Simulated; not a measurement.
With LDA (plane waves, PAW), Ni in the fcc (Cu type) structure (Fm-3m) relaxes to a = 3.424 Å. Ni has 12 nearest neighbours from 2.42 Å (cuboctahedral).

Electronic character: metallic (no gap). The magnetic state found is ferromagnetic. The net moment is 0.61 μB per atom.

Measured, for comparison: a (Å) 3.508 [static lattice; 0 K; as given in Daniel Mejia-Rodriguez, S. B. Trickey, Physical review. B. (2018), arXiv:1807.09216] against 3.424. The calculation is for a static lattice.

The cell was relaxed with LDA under the symmetry of its start. Spin order of the final state: ferromagnetic, chosen from 3 collinear starts compared on coarse meshes (ties went to the first, and starts can fall back to one state), not a proven ground state. Textbook magnetic order: ferromagnetic.

Potentials: the earlier of the program's two PAW sets. The files were generated under PBE; for other functionals the program regenerates the frozen cores, and for LDA and PBEsol the local potential too.
